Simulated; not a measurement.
# The cluster K₂O₂− (doublet): single points with varied inputs

Aim: run the cluster K₂O₂− (doublet) under a spread of inputs, and see what each costs and gives.

Computed with an electronic-structure code, Gaussian basis. Level: the settings change from run to run.

## (1) The molecule

An earlier r2SCAN-D4 in a triple-zeta def2 set relaxation fixed the geometry.

4 atoms, charge -1, spin multiplicity 2.

Atoms are counted from 1 here; the program's logs count them from 0.

Bond lengths: K1–O3 2.528 Å, K1–O4 2.528 Å, K2–O3 2.489 Å, K2–O4 2.489 Å, O3–O4 1.401 Å. Angles: O3–K1–O4 32.2°, O3–K2–O4 32.7°, K1–O3–K2 147.6°, K1–O3–O4 73.9°, K2–O3–O4 73.7°, K1–O4–K2 147.6°, K1–O4–O3 73.9°, K2–O4–O3 73.7°.

## (2) PBE-QIDH/def2-SVPD

Options: charge 0, multiplicity 1, the search for lower states set to off.

File in.yaml:

```yaml
crystal:
  periodic: [false, false, false]
  atoms:
    - {symbol: K, position_ang: [0.147343, 2.409994, 0.145934]}
    - {symbol: K, position_ang: [-0.147665, -2.389802, -0.144228]}
    - {symbol: O, position_ang: [-0.249735, 0.044682, -0.652931]}
    - {symbol: O, position_ang: [0.250047, -0.064874, 0.651214]}
basis:
  gaussian: {orbitals: def2-SVPD}
hamiltonian: {xc: {name: PBE-QIDH}}
scf: {lower_state_search: off}
output: {forces: true}
```

Command:

```
> dft run in.yaml --threads 4 --pin off --events-out ev --progress --plain --max-ram 3916MiB
```

Output:

```text
Functional definition: PBE-QIDH
  name "PBE-QIDH"
  cite "Brémond, Sancho-García, Pérez-Jiménez & Adamo, J. Chem. Phys. 141, 031101 (2014) doi:10.1063/1.4890314"
  cite "Perdew, Burke & Ernzerhof, Phys. Rev. Lett. 77, 3865 (1996) doi:10.1103/PhysRevLett.77.3865"
  parameter a = 3^(-1/3)
  parameter c = 1/3
  exchange = (1 - a)*pbe_x + a*exact_x
  correlation = (1 - c)*pbe_c + c*(mp2_os + mp2_ss)
these checks for a lower state are left out or cut short: starts, cluster_reference, orbital_swaps, neighbouring_geometries, increment
965 factors; integrals over basis functions are off by at most 4.0e-4 eV
mean field evaluation 1: about -36699.9961 eV, gradient 5.3e1 eV
mean field evaluation 2: about -36700.2413 eV, gradient 5.3e1 eV
mean field evaluation 4: about -36704.9222 eV, gradient 2.6e1 eV
mean field evaluation 8: about -36706.7377 eV, gradient 4.7e-1 eV
mean field evaluation 16: about -36706.7392 eV, gradient 8.5e-5 eV
mean field -36706.73923873 eV, -1348.9477863017 hartree, gradient 2.9e-6 eV, S^2 0.000000; 0 other end points of the search recorded, 0 dependent functions left out
12 core orbitals not correlated: weight in the atoms' cores, before any rotation towards them, 1.000 or more for the frozen orbitals, at most 0.000 for the correlated occupied ones
reference -36706.73925717 eV, -1348.9477869794 hartree; 15, 15 occupied and 73, 73 virtual orbitals, 965 factors
second order -16.30431451 eV of doubles, -0.00000000 eV of singles
the calculation of the forces begins
Total energy: -36712.17402867 eV, -1349.1475111483 hartree
Atom 0 at     0.147343     2.409994     0.145934 Å, force    -0.074899    -1.234470    -0.074888 eV/Å
Atom 1 at    -0.147665    -2.389802    -0.144228 Å, force     0.065103     1.045042     0.062963 eV/Å
Atom 2 at    -0.249735     0.044682    -0.652931 Å, force    -1.009318     0.317061    -2.640563 eV/Å
Atom 3 at     0.250047    -0.064874     0.651214 Å, force     1.019113    -0.127633     2.652487 eV/Å
Dipole moment:     0.000265     0.042949     0.003332 e Å
Checks for a lower state left out: starts, cluster_reference, orbital_swaps, neighbouring_geometries, increment
```

It took 1.6 s on 4 threads of AMD EPYC 9B45, shared host.

Largest force 2.845 eV/Å, dipole 0.21 D.

## (3) B2PLYP/def2-mTZVP

Set apart from the defaults: atoms shaken by 0.03 Å.

File in.yaml:

```yaml
crystal:
  periodic: [false, false, false]
  atoms:
    - {symbol: K, position_ang: [0.157389, 2.404038, 0.129053]}
    - {symbol: K, position_ang: [-0.132272, -2.364419, -0.173319]}
    - {symbol: O, position_ang: [-0.280509, 0.060725, -0.650797]}
    - {symbol: O, position_ang: [0.241950, -0.066955, 0.699017]}
basis:
  gaussian: {orbitals: def2-mTZVP}
total_charge: -1
magnetization: {spin_polarized: true, initial_magnetization: 1}
hamiltonian: {xc: {name: B2PLYP}}
scf: {omitted_lower_state_checks: [starts]}
output: {forces: true}
```

Same command.

Output:

```text
Functional definition: B2PLYP
  name "B2PLYP"
  cite "Grimme, J. Chem. Phys. 124, 034108 (2006) doi:10.1063/1.2148954"
  cite "Becke, Phys. Rev. A 38, 3098 (1988) doi:10.1103/PhysRevA.38.3098"
  cite "Lee, Yang & Parr, Phys. Rev. B 37, 785 (1988) doi:10.1103/PhysRevB.37.785"
  parameter a = 0.53
  parameter c = 0.27
  exchange = (1 - a)*b88_x + a*exact_x
  correlation = (1 - c)*lyp_c + c*(mp2_os + mp2_ss)
these checks for a lower state are left out or cut short: starts
870 factors; integrals over basis functions are off by at most 8.0e-4 eV
mean field evaluation 1: about -36723.4368 eV, gradient 2.0e1 eV
mean field evaluation 2: about -36723.4580 eV, gradient 2.0e1 eV
mean field evaluation 4: about -36724.7833 eV, gradient 7.8e0 eV
mean field evaluation 8: about -36725.1437 eV, gradient 6.5e-1 eV
mean field evaluation 16: about -36725.6207 eV, gradient 1.4e-1 eV
mean field -36725.62202503 eV, -1349.6417158991 hartree, gradient 7.0e-6 eV, S^2 1.756956; 0 other end points of the search recorded, 0 dependent functions left out
12 core orbitals not correlated: weight in the atoms' cores, before any rotation towards them, 1.000 or more for the frozen orbitals, at most 0.000 for the correlated occupied ones
reference -36725.62211687 eV, -1349.6417192742 hartree; 16, 15 occupied and 56, 57 virtual orbitals, 870 factors
second order -16.38508345 eV of doubles, -0.00000000 eV of singles
the calculation of the forces begins
Total energy: -36730.04608940 eV, -1349.8042972661 hartree
Atom 0 at     0.157389     2.404038     0.129053 Å, force     0.072655     0.839331     0.076893 eV/Å
Atom 1 at    -0.132272    -2.364419    -0.173319 Å, force    -0.052185    -1.133935    -0.077024 eV/Å
Atom 2 at    -0.280509     0.060725    -0.650797 Å, force     0.754645    -0.081171     1.984539 eV/Å
Atom 3 at     0.241950    -0.066955     0.699017 Å, force    -0.775115     0.375775    -1.984407 eV/Å
Dipole moment:    -0.016349     0.013746     0.020989 e Å
Checks for a lower state left out: starts
```

Wall time 3 s (4 threads of AMD EPYC 9B45, shared host).

Largest force 2.163 eV/Å, ⟨S²⟩ 1.757. The spin excess of 1.01 shows a contaminated determinant.

## (4) revPBE0/STO-3G

Set apart from the defaults: multiplicity 4, restricted open-shell orbitals, D3(BJ) dispersion.

File in.yaml:

```yaml
crystal:
  periodic: [false, false, false]
  atoms:
    - {symbol: K, position_ang: [0.147343, 2.409994, 0.145934]}
    - {symbol: K, position_ang: [-0.147665, -2.389802, -0.144228]}
    - {symbol: O, position_ang: [-0.249735, 0.044682, -0.652931]}
    - {symbol: O, position_ang: [0.250047, -0.064874, 0.651214]}
basis:
  gaussian: {orbitals: STO-3G}
total_charge: -1
magnetization: {spin_polarized: false, initial_magnetization: 3}
hamiltonian: {xc: {name: revPBE0}, dispersion: d3bj}
scf: {omitted_lower_state_checks: [starts]}
output: {forces: true}
```

Same command.

Output:

```text
Functional definition: revPBE0
  name "revPBE0"
  cite "Zhang & Yang, Phys. Rev. Lett. 80, 890 (1998) doi:10.1103/PhysRevLett.80.890"
  cite "Adamo & Barone, J. Chem. Phys. 110, 6158 (1999) doi:10.1063/1.478522"
  cite "Perdew, Burke & Ernzerhof, Phys. Rev. Lett. 77, 3865 (1996) doi:10.1103/PhysRevLett.77.3865"
  parameter a = 0.25
  parameter kappa = 1.245
  parameter beta = 0.06672455060314922
  exchange = (1 - a)*pbe_x(kappa = kappa, mu = beta*pi^2/3) + a*exact_x
  correlation = pbe_c(beta = beta)
these checks for a lower state are left out or cut short: starts
478 factors; integrals over basis functions are off by at most 8.4e-5 eV
mean field evaluation 1: about -36281.9813 eV, gradient 8.7e1 eV
mean field evaluation 2: about -36282.2649 eV, gradient 8.7e1 eV
mean field evaluation 4: about -36225.6137 eV, gradient 1.2e2 eV
mean field evaluation 8: about -36340.1804 eV, gradient 7.1e0 eV
mean field evaluation 16: about -36343.3084 eV, gradient 6.0e-2 eV
mean field -36343.30856324 eV, -1335.5919553196 hartree, gradient 8.5e-6 eV, S^2 3.750000; 0 other end points of the search recorded, 0 dependent functions left out
the calculation of the forces begins
reference -36343.30859754 eV, -1335.5919565804 hartree; 29, 26 occupied and 7, 10 virtual orbitals, 478 factors
Total energy: -36343.43499666 eV, -1335.5966016621 hartree
Atom 0 at     0.147343     2.409994     0.145934 Å, force     0.019528     0.319802     0.019477 eV/Å
Atom 1 at    -0.147665    -2.389802    -0.144228 Å, force    -0.042076    -0.678682    -0.040803 eV/Å
Atom 2 at    -0.249735     0.044682    -0.652931 Å, force     0.474198     0.077975     1.218628 eV/Å
Atom 3 at     0.250047    -0.064874     0.651214 Å, force    -0.451650     0.280906    -1.197302 eV/Å
Dipole moment:     0.001753     0.024267     0.001375 e Å
Checks for a lower state left out: starts
```

It took 0.55 s on 4 threads of AMD EPYC 9B45, shared host.

Largest force 1.310 eV/Å.

## (5) SVWN5/x2c-TZVPPall

This run has multiplicity 4, atoms shaken by 0.15 Å.

File in.yaml:

```yaml
crystal:
  periodic: [false, false, false]
  atoms:
    - {symbol: K, position_ang: [0.056107, 2.446222, 0.137293]}
    - {symbol: K, position_ang: [-0.227945, -2.428044, -0.287866]}
    - {symbol: O, position_ang: [-0.418831, -0.182756, -0.830692]}
    - {symbol: O, position_ang: [0.375531, -0.134854, 0.443352]}
basis:
  gaussian: {orbitals: x2c-TZVPPall}
total_charge: -1
magnetization: {spin_polarized: true, initial_magnetization: 3}
hamiltonian: {xc: {name: SVWN5}}
scf: {omitted_lower_state_checks: [starts]}
output: {forces: true}
```

Launched as before.

Output:

```text
Functional definition: SVWN5
  name "SVWN5"
  cite "Dirac, Proc. Camb. Phil. Soc. 26, 376 (1930) doi:10.1017/S0305004100016108"
  cite "Slater, Phys. Rev. 81, 385 (1951) doi:10.1103/PhysRev.81.385"
  cite "Vosko, Wilk & Nusair, Can. J. Phys. 58, 1200 (1980) doi:10.1139/p80-159"
  exchange = slater_x
  correlation = vwn5_c
these checks for a lower state are left out or cut short: starts
962 factors; their error is unknown
mean field evaluation 1: about -36731.9445 eV, gradient 4.8e1 eV
mean field evaluation 2: about -36644.1559 eV, gradient 1.4e2 eV
mean field evaluation 4: about -36747.7196 eV, gradient 9.4e0 eV
mean field evaluation 8: about -36748.0747 eV, gradient 5.7e-1 eV
mean field evaluation 16: about -36748.0518 eV, gradient 1.7e-4 eV
mean field -36748.05179630 eV, -1350.4659947898 hartree, gradient 1.3e-5 eV, S^2 3.752394; 0 other end points of the search recorded, 0 dependent functions left out
the calculation of the forces begins
reference -36748.05182547 eV, -1350.4659958617 hartree; 29, 26 occupied and 99, 102 virtual orbitals, 962 factors
Total energy: -36748.05182547 eV, -1350.4659958617 hartree
Relativity: scalar
Atom 0 at     0.056107     2.446222     0.137293 Å, force    -0.039818    -0.353351    -0.107971 eV/Å
Atom 1 at    -0.227945    -2.428044    -0.287866 Å, force     0.067745    -1.056974     0.201178 eV/Å
Atom 2 at    -0.418831    -0.182756    -0.830692 Å, force     2.260145     1.406309     3.562553 eV/Å
Atom 3 at     0.375531    -0.134854     0.443352 Å, force    -2.288072     0.004017    -3.655760 eV/Å
Dipole moment:     0.045665     0.206711    -0.007223 e Å
Checks for a lower state left out: starts
```

It took 0.65 s on 4 threads of AMD EPYC 9B45, shared host.

Largest force 4.447 eV/Å, ⟨S²⟩ 3.752.

## (6) All runs side by side

| level | charge | multiplicity | geometry | functions | energy (eV) | time |
| --- | --- | --- | --- | --- | --- | --- |
| PBE-QIDH/def2-SVPD | 0 | 1 | relaxed | 100 | -36712.174 | 1.6 s |
| B2PLYP/def2-mTZVP | -1 | 2 | shaken | 84 | -36730.046 | 3 s |
| revPBE0/STO-3G | -1 | 4 | relaxed | 36 | -36343.435 | 0.55 s |
| SVWN5/x2c-TZVPPall | -1 | 4 | shaken | 128 | -36748.052 | 0.65 s |

## (7) Results

```
quantity                   value
    runs                       4
quickest  revPBE0/STO-3G, 0.55 s
 slowest  B2PLYP/def2-mTZVP, 3 s
```

In words: The runs differ in state or geometry as well as level, so their energies can't be set against each other. B2PLYP/def2-mTZVP took 5 times as long as revPBE0/STO-3G. 
